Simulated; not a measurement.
# SiNH (singlet): inputs that go wrong at scale of all distances = 1.516

3 inputs are run for SiNH (singlet) as typed; the log has to tell whether the result can be used and what must change.

Method: the settings change from run to run; program: unnamed code, Gaussian basis.

17 further runs of the same task are left out: 3 for a known fault of the program, 13 that didn't finish, 1 set aside as unsound or not needed.

## 1. The geometry

The geometry derives from a PBE0/def2-TZVP stationary point (not a proven minimum). All distances are scaled together.

3 atoms, charge 0, spin multiplicity 1.

Atoms are counted from 1 here; the program's logs count them from 0.

No contacts short enough for the rule that draws bonds.

## 2. Attempt 1

in.yaml reads:

```yaml
crystal:
  periodic: [false, false, false]
  atoms:
    - {symbol: Si, position_ang: [0.000000, 0.000000, 2.067263]}
    - {symbol: N, position_ang: [0.000000, 0.000000, -0.275923]}
    - {symbol: H, position_ang: [0.000000, 0.000000, -1.791340]}
basis:
  gaussian: {orbitals: 6-31G}
magnetization: {spin_polarized: true, initial_magnetization: 1}
correlation: {method: ccsdt_q_b, electrons: outside_noble_gas}
```

Command:

```sh
dft run in.yaml --threads 1 --pin off --events-out ev --progress --plain --max-ram 2393MiB
```

What it wrote:

```text
Error: a molecule whose nuclei and cores have a total charge of 22 cannot have a net charge of 0 together with 1 unpaired electrons
```

Wall time 0.11 s (1 thread of Intel Xeon at 2.50GHz, shared host).

What is wrong: The run was refused. The number of unpaired electrons doesn't fit the electron count. Fix: make charge and initial_magnetization agree.

## 3. Attempt 2

in.yaml reads:

```yaml
crystal:
  periodic: [false, false, false]
  atoms:
    - {symbol: Si, position_ang: [0.000000, 0.000000, 2.067263]}
    - {symbol: N, position_ang: [0.000000, 0.000000, -0.275923]}
    - {symbol: H, position_ang: [0.000000, 0.000000, -1.791340]}
basis:
  gaussian: {orbitals: def2-SVP, point_charges: [{charge: 0.50, position_ang: [2.780, 0.667, 0.138]}]}
magnetization: {spin_polarized: false}
correlation: {method: CCSDT(Q), electrons: outside_noble_gas}
```

Same command.

What it wrote:

```text
Error: YAML parse error: error: line 10 column 23: unknown variant `CCSDT(Q)`, expected one of mp2, rpa, ccsd, ccsd_t, bccd, bccd_t, ccsdt, ccsdt_q, ccsdt_q_b, ccsdtq, fci, sc_nevpt2, fic_nevpt4_sd, fic_mrcisd_q, fic_mrcisd_q_relaxed
  --> <input>:10:23
   |
 8 |   gaussian: {orbitals: def2-SVP, point_charges: [{charge: 0.50, position_ang: [2.780, 0…
 9 | magnetization: {spin_polarized: false}
10 | correlation: {method: CCSDT(Q), electrons: outside_noble_gas}
   |                       ^ unknown variant `CCSDT(Q)`, expected one of mp2, rpa, ccsd, ccsd_t, bccd, bccd_t, ccsdt, ccsdt_q, ccsdt_q_b, ccsdtq, fci, sc_nevpt2, fic_nevpt4_sd, fic_mrcisd_q, fic_mrcisd_q_relaxed
```

Wall time 0.07 s (1 thread of Intel Xeon at 2.50GHz, shared host).

Diagnosis: The run was refused. The method's name isn't one that the program knows. Fix: name one from the list in the message.

## 4. Attempt 3

in.yaml reads:

```yaml
crystal:
  periodic: [false, false, false]
  atoms:
    - {symbol: Si, position_ang: [0.000000, 0.000000, 2.067263]}
    - {symbol: N, position_ang: [0.000000, 0.000000, -0.275923]}
    - {symbol: H, position_ang: [0.000000, 0.000000, -1.791340]}
basis:
  gaussian: {orbitals: 6-31G}
magnetization: {spin_polarized: true, initial_magnetization: 4}
hamiltonian: {xc: {name: PBE0}}
correlation: {method: ccsdt_q_b, electrons: outside_noble_gas}
scf: {omitted_lower_state_checks: [cluster_reference]}
```

Launched as before.

What it wrote, cut to the lines that bear on the results:

```text
Functional definition: PBE0
  name "PBE0"
  cite "Adamo & Barone, J. Chem. Phys. 110, 6158 (1999) doi:10.1063/1.478522"
  cite "Perdew, Burke & Ernzerhof, Phys. Rev. Lett. 77, 3865 (1996) doi:10.1103/PhysRevLett.77.3865"
  parent pbe
[...]
503 factors; integrals over basis functions are off by at most 3.6e-8 eV
[...]
mean field -9369.40801664 eV, -344.3193937987 hartree, gradient 2.7e-6 eV, S^2 6.065601; 7 other end points of the search recorded, 0 dependent functions left out
6 core orbitals not correlated: weight in the atoms' cores, before any rotation towards them, 1.000 or more for the frozen orbitals, at most 0.000 for the correlated occupied ones
reference -9352.45140000 eV, -343.6962496308 hartree; 7, 3 occupied and 11, 15 virtual orbitals, 503 factors
second order -2.37594482 eV of doubles, -0.13971401 eV of singles
cycle   1  -2.87810458 eV  change   -3.6e-1 eV  update   6.5e-2
[...]
cycle  25  -3.26028074 eV  change    4.6e-7 eV  update   5.8e-7
perturbative correction -0.00587009 eV, -0.0002157220 hartree
Total energy: -9355.71755083 eV, -343.8162784599 hartree
Checks for a lower state left out: cluster_reference
```

Wall time 20 s (1 thread of Intel Xeon at 2.50GHz, shared host).

Diagnosis: The run converged, which proves nothing about the input. Far too many unpaired electrons are asked for. Its energy belongs to the state of multiplicity 5, not to the singlet that was meant. Cure: set initial_magnetization to that of the wanted state.

## 5. How the runs ended

```tsv
attempt	level	ended	cause	time
1	CCSDT(Q)/B on UHF/6-31G	refused	the number of unpaired electrons doesn't fit the electron count	0.11 s
2	'CCSDT(Q)'/def2-SVP	refused	the method's name isn't one that the program knows	0.07 s
3	CCSDT(Q)/B/6-31G	converged	far too many unpaired electrons are asked for	20 s
```

2 refused, 1 converged. The input that converges on a wrong geometry or spin is the dangerous one: no error points at it, so geometry and ⟨S²⟩ have to be checked.
